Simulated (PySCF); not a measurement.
# PBE0/aug-cc-pVTZ run of H2S (hydrogen sulfide)

Aim: the vertical singlet–triplet gap of H2S (hydrogen sulfide) at PBE0/aug-cc-pVTZ, from 2 runs. The job is set up through a Python script.

The results are computed with PySCF 2.14.0.

3 further runs of the same task are left out: 3 set aside as unsound or not needed. Runs told in other sessions of the task aren't counted.

**Experimental background.**

NIST CCCBDB quotes, for the gas: dipole moment 0.97 D.

The results are compared with them further down.

## Step 1: The molecule

H2S has 3 atoms, charge 0, and is taken as a singlet. SMILES: `S`. The shape is that of a PBE0-D4/def2-TZVP optimisation.

Bond lengths: S1–H2 1.341 Å, S1–H3 1.341 Å. Angles: H2–S1–H3 92.3°.

## Step 2: The energy at PBE0/aug-cc-pVTZ

Contents of input.py:

```python
# S
from pyscf import gto, dft

mol = gto.M(
    atom='''
S      0.936359    -0.530257     0.460904
H      0.185004     1.885380     0.306892
H     -1.121363    -1.355123    -0.767796
''',
    verbose=3,
    basis='aug-cc-pvtz',
    unit='bohr',
    max_memory=1860,
    charge=0,
    spin=0,
)

calc0 = dft.RKS(mol, xc='pbe0')
calc0.grids.level = 5
calc0.conv_tol = 1e-10
calc0.kernel()
if not calc0.converged:
    calc0 = calc0.newton().run(calc0.mo_coeff, calc0.mo_occ)

energy = calc0.e_tot
print('E = %.10f Eh' % energy)
```

The run is started by

```sh
$ OMP_NUM_THREADS=1 python input.py
```

The program printed:

```text
converged SCF energy = -399.268033582237
E = -399.2680335822 Eh
```

It took 6.3 s on 1 thread of Arm Neoverse V1, shared host; peak memory 0.47 GiB.

## Step 3: The triplet, same level

Contents of input.py:

```python
from pyscf import gto, dft

system = gto.M(
    atom='''
S      0.936359    -0.530257     0.460904
H      0.185004     1.885380     0.306892
H     -1.121363    -1.355123    -0.767796
''',
    verbose=4,
    unit='bohr',
    spin=2,
    max_memory=1860,
    basis='aug-cc-pvtz',
    charge=0,
)

mf = dft.UKS(system, xc='pbe0')
mf.grids.level = 5
mf.conv_tol = 1e-10
mf.kernel()
if not mf.converged:
    mf = mf.newton().run(mf.mo_coeff, mf.mo_occ)

e_tot = mf.e_tot
print('E = %.10f Eh' % e_tot)
```

The run is started by

```sh
$ OMP_NUM_THREADS=1 python input.py
```

The program printed:

```text
PySCF version 2.14.0

[INPUT] num. atoms = 3
[INPUT] num. electrons = 18
[INPUT] charge = 0
[INPUT] spin (= nelec alpha-beta = 2S) = 2
[INPUT] symmetry False subgroup None
[INPUT] Mole.unit = bohr
[INPUT] Symbol           X                Y                Z      unit          X                Y                Z       unit  Magmom
[INPUT]  1 S      0.495499844040  -0.280599920331   0.243899893222 AA    0.936359000000  -0.530257000000   0.460904000000 Bohr   0.0
[INPUT]  2 H      0.097899900729   0.997700129924   0.162400252614 AA    0.185004000000   1.885380000000   0.306892000000 Bohr   0.0
[INPUT]  3 H     -0.593399744769  -0.717100209594  -0.406300145836 AA   -1.121363000000  -1.355123000000  -0.767796000000 Bohr   0.0

nuclear repulsion = 12.8990804391832
number of shells = 31
number of NR pGTOs = 125
number of NR cGTOs = 96
basis = aug-cc-pvtz
ecp = {}

******** <class 'pyscf.dft.uks.UKS'> ********
method = UKS
initial guess = minao
damping factor = 0
level_shift factor = 0
DIIS = <class 'pyscf.scf.diis.CDIIS'>
diis_start_cycle = 1
diis_space = 8
diis_damp = 0
SCF conv_tol = 1e-10
SCF conv_tol_grad = None
SCF max_cycles = 50
direct_scf = True
direct_scf_tol = 1e-13
number electrons alpha = 10  beta = 8
XC library pyscf.dft.libxc version 7.0.0
    S. Lehtola, C. Steigemann, M. J.T. Oliveira, and M. A.L. Marques.,  SoftwareX 7, 1–5 (2018)
XC functionals = pbe0
radial grids:
    Treutler-Ahlrichs [JCP 102, 346 (1995); DOI:10.1063/1.469408] (M4) radial grids

becke partition: Becke, JCP 88, 2547 (1988); DOI:10.1063/1.454033
pruning grids: <function nwchem_prune>
grids dens level: 5
symmetrized grids: False
atomic radii adjust function: <function treutler_atomic_radii_adjust>
small_rho_cutoff = 0
Set gradient conv threshold to 1e-05
tot grids = 90128
init E= -399.177555704109
[... the frontier-level lines of each cycle are left out ...]


cycle= 1 E= -399.040447138147  delta_E= 0.137  |g|= 0.136  |ddm|=  2.5


cycle= 2 E= -399.053404900359  delta_E= -0.013  |g|= 0.107  |ddm|= 1.86


cycle= 3 E= -399.059218677029  delta_E= -0.00581  |g|= 0.0115  |ddm|= 0.152


cycle= 4 E= -399.059376887546  delta_E= -0.000158  |g|= 0.00357  |ddm|= 0.0364


cycle= 5 E= -399.059392528781  delta_E= -1.56e-05  |g|= 0.00208  |ddm|= 0.0138


cycle= 6 E= -399.059396526758  delta_E= -4e-06  |g|= 0.000409  |ddm|= 0.004


cycle= 7 E= -399.059396973734  delta_E= -4.47e-07  |g|= 0.000127  |ddm|= 0.00334


cycle= 8 E= -399.059397080405  delta_E= -1.07e-07  |g|= 7.52e-05  |ddm|= 0.00168


cycle= 9 E= -399.059397112566  delta_E= -3.22e-08  |g|= 7.43e-05  |ddm|= 0.000506


cycle= 10 E= -399.059397131505  delta_E= -1.89e-08  |g|= 7.86e-05  |ddm|= 0.000299


cycle= 11 E= -399.059396873013  delta_E= 2.58e-07  |g|= 2.92e-05  |ddm|= 0.00608


cycle= 12 E= -399.059396849356  delta_E= 2.37e-08  |g|= 3.19e-06  |ddm|= 0.00244


cycle= 13 E= -399.059396849346  delta_E= 1.02e-11  |g|= 5.26e-07  |ddm|= 8.16e-05


Extra cycle  E= -399.059396849343  delta_E= 3.52e-12  |g|= 2.61e-07  |ddm|= 2.71e-06
converged SCF energy = -399.059396849343  <S^2> = 2.0051817  2S+1 = 3.0034525
E = -399.0593968493 Eh
```

Wall time 14 s (1 thread of Arm Neoverse V1, shared host); peak memory 0.49 GiB.

## Step 4: Results

Level: PBE0/aug-cc-pVTZ.

| quantity | value |
| --- | --- |
| singlet: total energy | -399.26803 Eh |
| singlet: dipole moment | 1.04 D |
| singlet: HOMO energy | -7.57 eV |
| singlet: LUMO energy | -0.31 eV |
| singlet: HOMO–LUMO gap | 7.26 eV |
| triplet: total energy | -399.05940 Eh |
| triplet: dipole moment | 1.23 D |
| triplet: HOMO energy (highest over α and β) | -2.94 eV |
| triplet: ⟨S²⟩ | 2.005 |
| vertical energy of the triplet above the singlet | 5.677 eV |

At this shape the triplet lies 5.68 eV (548 kJ/mol) above the singlet. Mulliken charges (singlet) run from -0.27 on S1 to +0.14 on H2; in a basis this large or diffuse they mean little. At PBE0/aug-cc-pVTZ: Experiment gives 0.97 D for the dipole moment (NIST CCCBDB), so the computed value is 0.07 D (7 %) too high.
